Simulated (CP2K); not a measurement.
# PM3 run of SiH2Cl2 (dichlorosilane (DCS)), part 2 of 2

CP2K 2026.2.

## Step 3: The triplet, same level

Contents of molecule.pdb:

```
HETATM    1 Cl   MOL A   1      -1.036  -0.393   1.609  1.00  0.00          CL
HETATM    2 Si   MOL A   1       0.137  -0.072  -0.029  1.00  0.00          SI
HETATM    3 Cl   MOL A   1      -0.799   1.197  -1.324  1.00  0.00          CL
HETATM    4 H    MOL A   1       0.352  -1.362  -0.711  1.00  0.00           H
HETATM    5 H    MOL A   1       1.396   0.557   0.413  1.00  0.00           H
END
```

Contents of run.inp:

```
&GLOBAL
  PROJECT_NAME run
  RUN_TYPE ENERGY
  PRINT_LEVEL MEDIUM
&END GLOBAL

&FORCE_EVAL
  METHOD Quickstep
  &DFT
    MULTIPLICITY 3
    UKS T
    &QS
      METHOD PM3
      EPS_DEFAULT 1.0E-10
      &SE
        &COULOMB
          CUTOFF [angstrom] 50
          RC_RANGE [angstrom] 0
        &END COULOMB
        &EXCHANGE
          CUTOFF [angstrom] 50
          RC_RANGE [angstrom] 0
        &END EXCHANGE
      &END SE
    &END QS
    &POISSON
      PERIODIC NONE
      POISSON_SOLVER ANALYTIC
    &END POISSON
    &SCF
      SCF_GUESS ATOMIC
      EPS_SCF 1.0E-07
      MAX_SCF 40
      &OT
        MINIMIZER CG
        PRECONDITIONER FULL_SINGLE_INVERSE
      &END OT
      &OUTER_SCF
        EPS_SCF 1.0E-07
        MAX_SCF 10
      &END OUTER_SCF
    &END SCF
    &PRINT
      &MOMENTS
        PERIODIC F
        REFERENCE COM
        MAX_MOMENT 1
      &END MOMENTS
      &MO_CUBES
        NLUMO 3
        NHOMO -1
        WRITE_CUBE F
      &END MO_CUBES
      &HIRSHFELD OFF
      &END HIRSHFELD
    &END PRINT
  &END DFT
  &SUBSYS
    &CELL
      ABC 18.4 18.6 18.9
      PERIODIC NONE
    &END CELL
    &TOPOLOGY
      COORD_FILE_NAME molecule.pdb
      COORD_FILE_FORMAT PDB
      CONN_FILE_FORMAT OFF
      &CENTER_COORDINATES
      &END CENTER_COORDINATES
    &END TOPOLOGY
  &END SUBSYS
&END FORCE_EVAL
```

Started as:

```console
$ OMP_NUM_THREADS=1 cp2k.psmp -i run.inp > run.out 2>&1
```

The log of the run:

```text
CP2K| version string:                                       CP2K version 2026.2
 CP2K| Input file name                                                   run.inp

 GLOBAL| Basis set file name                                           BASIS_SET
 GLOBAL| Potential file name                                           POTENTIAL
 GLOBAL| Coordinate file name                                       molecule.pdb
 GLOBAL| Method name                                                        CP2K
 GLOBAL| Project name                                                        run
 GLOBAL| Run type                                                         ENERGY
 GLOBAL| FFT library                                                       FFTW3
 GLOBAL| Diagonalization library                                       ScaLAPACK
 GLOBAL| Global print level                                               MEDIUM
 GLOBAL| Total number of message passing processes                             1
 GLOBAL| Number of threads for this process                                    1
 GLOBAL| CPU model name                                                  UNKNOWN

 CELL| Volume [angstrom^3]:                                          6468.336000
 CELL| Vector a [angstrom]:      18.400     0.000     0.000   |a| =    18.400000
 CELL| Vector b [angstrom]:       0.000    18.600     0.000   |b| =    18.600000
 CELL| Vector c [angstrom]:       0.000     0.000    18.900   |c| =    18.900000
 CELL| Angle (b,c), alpha [degree]:                                    90.000000
 CELL| Angle (a,c), beta  [degree]:                                    90.000000
 CELL| Angle (a,b), gamma [degree]:                                    90.000000
 CELL| Numerically orthorhombic:                                             YES
 CELL| Periodicity                                                          NONE

                                   2008 - 2015

 SEMIEMPIRICAL|                             Coulomb Integral cutoff/taper values
 SEMIEMPIRICAL| Cutoff [a.u.]                                             94.486
 SEMIEMPIRICAL| Taper  [a.u.]                                             94.486
 SEMIEMPIRICAL| Range  [a.u.]                                              0.000

 SEMIEMPIRICAL|                            Exchange Integral cutoff/taper values
 SEMIEMPIRICAL| Cutoff [a.u.]                                             94.486
 SEMIEMPIRICAL| Taper  [a.u.]                                             94.486
 SEMIEMPIRICAL| Range  [a.u.]                                              0.000

 ATOMIC KIND INFORMATION

  1. Atomic kind: CL                                    Number of atoms:       2

     Orbital Basis Set                                           Chlorine_STO-6G

       Number of orbital shell sets:                                           2
       Number of orbital shells:                                               2
       Number of primitive Cartesian functions:                               12
       Number of Cartesian basis functions:                                    4
       Number of spherical basis functions:                                    4
       Norm type:                                                              2

     AE Potential information for                                       Chlorine
       Gaussian exponent of the core charge distribution:               2.040608
       Electronic configuration (s p d ...):                       2   5   0   0

  2. Atomic kind: SI                                    Number of atoms:       1

     Orbital Basis Set                                            Silicon_STO-6G

       Number of orbital shell sets:                                           2
       Number of orbital shells:                                               2
       Number of primitive Cartesian functions:                               12
       Number of Cartesian basis functions:                                    4
       Number of spherical basis functions:                                    4
       Norm type:                                                              2

     AE Potential information for                                        Silicon
       Gaussian exponent of the core charge distribution:               1.623245
       Electronic configuration (s p d ...):                       2   2   0   0

  3. Atomic kind: H                                     Number of atoms:       2

     Orbital Basis Set                                           Hydrogen_STO-6G

       Number of orbital shell sets:                                           1
       Number of orbital shells:                                               1
       Number of primitive Cartesian functions:                                6
       Number of Cartesian basis functions:                                    1
       Number of spherical basis functions:                                    1
       Norm type:                                                              2

     AE Potential information for                                       Hydrogen
       Gaussian exponent of the core charge distribution:              12.500000
       Electronic configuration (s p d ...):                       1   0   0   0

 MOLECULE KIND INFORMATION

 All atoms are their own molecule, skipping detailed information

 TOTAL NUMBERS AND MAXIMUM NUMBERS

  Total number of            - Atomic kinds:                                   3
                             - Atoms:                                          5
                             - Shell sets:                                     8
                             - Shells:                                         8
                             - Primitive Cartesian functions:                 48
                             - Cartesian basis functions:                     14
                             - Spherical basis functions:                     14

  Maximum angular momentum of the orbital basis functions:                     1

 MODULE QUICKSTEP: ATOMIC COORDINATES IN ANGSTROM

   Atom Kind Element         X             Y             Z       Z(eff)     Mass
      1    1 CL   17      7.984000      8.989500     10.916500   7.0000  35.4530
      2    2 SI   14      9.157000      9.310500      9.278500   4.0000  28.0855
      3    1 CL   17      8.221000     10.579500      7.983500   7.0000  35.4530
      4    3 H     1      9.372000      8.020500      8.596500   1.0000   1.0079
      5    3 H     1     10.416000      9.939500      9.720500   1.0000   1.0079

 SCF PARAMETERS         Density guess:                                    ATOMIC
                        --------------------------------------------------------
                        max_scf:                                              40
                        max_scf_history:                                       0
                        max_diis:                                              4
                        --------------------------------------------------------
                        eps_scf:                                        1.00E-07
                        eps_scf_history:                                0.00E+00
                        eps_diis:                                       0.00E+00
                        eps_eigval:                                     1.00E-05
                        --------------------------------------------------------
                        level_shift [a.u.]:                             0.000000
                        --------------------------------------------------------
                        Outer loop SCF in use
                        No variables optimised in outer loop
                        eps_scf                                         1.00E-07
                        max_scf                                               10
                        No outer loop optimization
                        step_size                                       5.00E-01

 PW_GRID| Information for grid number                                          1
 PW_GRID| Cutoff [a.u.]                                                      1.0
 PW_GRID| spherical cutoff:                                                   NO
 PW_GRID|   Bounds   1             -7       7                Points:          15
 PW_GRID|   Bounds   2             -7       7                Points:          15
 PW_GRID|   Bounds   3             -9       8                Points:          18
 PW_GRID| Volume element (a.u.^3)   10.78         Volume (a.u.^3)     43650.4955
 PW_GRID| Grid span                                                    FULLSPACE

 POISSON| Solver                                                        ANALYTIC
 POISSON| Periodicity                                                       NONE

 Extrapolation method: initial_guess

 Spin 1

 Number of electrons:                                                         11
 Number of occupied orbitals:                                                 11
 Number of molecular orbitals:                                                11

 Spin 2

 Number of electrons:                                                          9
 Number of occupied orbitals:                                                  9
 Number of molecular orbitals:                                                 9

 Number of orbital functions:                                                 14
 Number of independent orbital functions:                                     14

 SCF WAVEFUNCTION OPTIMIZATION

  ----------------------------------- OT ---------------------------------------
  Minimizer      : CG                  : conjugate gradient
  Preconditioner : FULL_SINGLE_INVERSE : inversion of
                                         H + eS - 2*(Sc)(c^T*H*c+const)(Sc)^T
  Precond_solver : DEFAULT
  Line search    : 2PNT                : 2 energies, one gradient
  stepsize       :    0.08000000                  energy_gap     :    0.08000000
  eps_taylor     :   0.10000E-15                  max_taylor     :             4
  ----------------------------------- OT ---------------------------------------

  Step     Update method      Time    Convergence         Total energy    Change
  ------------------------------------------------------------------------------
     1 OT CG       0.80E-01    0.0     0.25785896       -25.2787549725 -2.53E+01
     - OT LS       0.78E-01    0.0                      -26.0000355730
     2 OT CG       0.78E-01    0.0     0.09278747       -26.0031114833 -7.24E-01
[... 75 lines of this table left out ...]
    40 OT CG       0.18E+00    0.0     0.00102334       -27.0362512995 -5.12E-05

  Leaving inner SCF loop after reaching    40 steps.

  Core-core repulsion energy [eV]:                            690.97583465380069
  Core Hamiltonian energy [eV]:                             -1087.35960130022340
  Two-electron integral energy [eV]:                         -678.62009101192541
  Electronic energy [eV]:                                   -1426.66964680618594

  Total energy [eV]:                                         -735.69381215238536

  Atomic reference energy [eV]:                               736.05795021085055
  Heat of formation [kcal/mol]:                                 8.39722377996267

  outer SCF iter =    1 RMS gradient =   0.10E-02 energy =        -27.0362512995

  ----------------------------------- OT ---------------------------------------
  Minimizer      : CG                  : conjugate gradient
  Preconditioner : FULL_SINGLE_INVERSE : inversion of
                                         H + eS - 2*(Sc)(c^T*H*c+const)(Sc)^T
  Precond_solver : DEFAULT
  Line search    : 2PNT                : 2 energies, one gradient
  stepsize       :    0.08000000                  energy_gap     :    0.08000000
  eps_taylor     :   0.10000E-15                  max_taylor     :             4
  ----------------------------------- OT ---------------------------------------

  Step     Update method      Time    Convergence         Total energy    Change
  ------------------------------------------------------------------------------
     1 OT CG       0.80E-01    0.0     0.00098225       -27.0362831600 -3.19E-05
     - OT LS       0.28E+00    0.0                      -27.0363017167
     2 OT CG       0.28E+00    0.0     0.00098593       -27.0363213791 -3.82E-05
[... 75 lines of this table left out ...]
    40 OT CG       0.76E+00    0.0     0.00000057       -27.0364773328 -4.41E-11

  Leaving inner SCF loop after reaching    40 steps.

  Core-core repulsion energy [eV]:                            690.97583465380069
  Core Hamiltonian energy [eV]:                             -1086.91754520723225
  Two-electron integral energy [eV]:                         -679.51650455731624
  Electronic energy [eV]:                                   -1426.67579748589037

  Total energy [eV]:                                         -735.69996283208968

  Atomic reference energy [eV]:                               736.05795021085055
  Heat of formation [kcal/mol]:                                 8.25538572520427

  outer SCF iter =    2 RMS gradient =   0.57E-06 energy =        -27.0364773328

  ----------------------------------- OT ---------------------------------------
  Minimizer      : CG                  : conjugate gradient
  Preconditioner : FULL_SINGLE_INVERSE : inversion of
                                         H + eS - 2*(Sc)(c^T*H*c+const)(Sc)^T
  Precond_solver : DEFAULT
  Line search    : 2PNT                : 2 energies, one gradient
  stepsize       :    0.08000000                  energy_gap     :    0.08000000
  eps_taylor     :   0.10000E-15                  max_taylor     :             4
  ----------------------------------- OT ---------------------------------------

  Step     Update method      Time    Convergence         Total energy    Change
  ------------------------------------------------------------------------------
     1 OT CG       0.80E-01    0.0     0.00000251       -27.0364773327  8.34E-11
     - OT LS       0.11E+00    0.0                      -27.0364773328
     2 OT CG       0.11E+00    0.0     0.00000040       -27.0364773328 -9.82E-11
[... 9 lines of this table left out ...]
     7 OT CG       0.18E+00    0.0     0.00000006       -27.0364773328 -3.45E-13

  *** SCF run converged in     7 steps ***

  Core-core repulsion energy [eV]:                            690.97583465380069
  Core Hamiltonian energy [eV]:                             -1086.91769553268409
  Two-electron integral energy [eV]:                         -679.51620390823666
  Electronic energy [eV]:                                   -1426.67579748680237

  Total energy [eV]:                                         -735.69996283300168

  Atomic reference energy [eV]:                               736.05795021085055
  Heat of formation [kcal/mol]:                                 8.25538570417247

  outer SCF iter =    3 RMS gradient =   0.56E-07 energy =        -27.0364773328
  outer SCF loop converged in   3 iterations or  171 steps

 POPULATION ANALYSIS

 # Atom  Element  Kind  Atomic population (alpha,beta)   Net charge  Spin moment
      1     CL       1           3.948494     2.829088     0.222418     1.119406
      3     CL       1           3.682091     3.653177    -0.335269     0.028914
      2     SI       2           2.057332     1.569851     0.372817     0.487481
      4     H        3           0.656014     0.474016    -0.130030     0.181999
      5     H        3           0.656068     0.473869    -0.129937     0.182200
 # Total charge and spin        11.000000     9.000000    -0.000000

 SE_DIPOLE| Dipole type                                             non-periodic
 SE_DIPOLE| Moment [a.u.]          -0.24650264       0.70306085      -0.97038008
 SE_DIPOLE| Moment [Debye]         -0.62654715       1.78700227      -2.46645991
 SE_DIPOLE| Derivative [a.u.]       0.00000000       0.00000000       0.00000000

 *** WARNING in qs_scf_post_se.F:140 :: Printing of MO cube files not ***
 *** implemented for Semi-Empirical method.                           ***

 ENERGY| Total FORCE_EVAL ( QS ) energy [hartree]            -27.036477332840334

 MEMORY| Estimated peak process memory [MiB]                                 139

 -------------------------------------------------------------------------------
 ----                             MULTIGRID INFO                            ----
 -------------------------------------------------------------------------------
 total grid count     :           930              cutoff [a.u.]            1.00

 -------------------------------------------------------------------------------
 -                                                                             -
 -                                T I M I N G                                  -
 -                                                                             -
 -------------------------------------------------------------------------------
 SUBROUTINE                       CALLS  ASD         SELF TIME        TOTAL TIME
                                MAXIMUM       AVERAGE  MAXIMUM  AVERAGE  MAXIMUM
 CP2K                                 1  1.0    0.003    0.003    1.638    1.638
 qs_energies                          1  2.0    0.000    0.000    1.630    1.630
 scf_env_do_scf                       1  3.0    0.000    0.000    1.627    1.627
 scf_env_do_scf_inner_loop          171  4.0    0.010    0.010    1.602    1.602
 qs_scf_new_mos                     171  5.0    0.001    0.001    1.464    1.464
 qs_scf_loop_do_ot                  171  6.0    0.001    0.001    1.463    1.463
 ot_scf_mini                        171  7.0    0.002    0.002    1.365    1.365
 dbcsr_multiply_generic            4862 10.0    0.079    0.079    1.280    1.280
 ot_mini                            171  8.0    0.001    0.001    0.745    0.745
 qs_ot_get_derivative               174  9.0    0.001    0.001    0.675    0.675
 make_m2s                          9724 11.0    0.037    0.037    0.531    0.531
 qs_ot_get_p                        348  8.0    0.001    0.001    0.432    0.432
 multiply_cannon                   4862 11.0    0.220    0.220    0.357    0.357
 qs_ot_get_derivative_taylor         96 10.0    0.002    0.002    0.319    0.319
 make_images                       9724 12.0    0.104    0.104    0.281    0.281
 -------------------------------------------------------------------------------

 -------------------------------------------------------------------------------
```

Wall time 1.9 s (1 thread of Arm Neoverse V1, shared host).

## Step 4: What came out

This closing draws on all 2 parts.

Level: PM3.

```
                                        quantity           value
                           singlet: total energy    -27.15972 Eh
                          singlet: dipole moment          2.44 D
                            singlet: HOMO energy       -10.23 eV
                            singlet: LUMO energy        -0.79 eV
                          singlet: HOMO–LUMO gap         9.44 eV
                      singlet: heat of formation  -69.1 kcal/mol
                           triplet: total energy    -27.03648 Eh
                          triplet: dipole moment          3.11 D
                      triplet: heat of formation    8.3 kcal/mol
vertical energy of the triplet above the singlet        3.354 eV
```

**Reading.** At this shape the triplet lies 3.35 eV (77 kcal/mol) above the singlet. Experiment gives 1.13 D for the dipole moment (NIST CCCBDB), so the computed value is 1.31 D (116 %) too high.
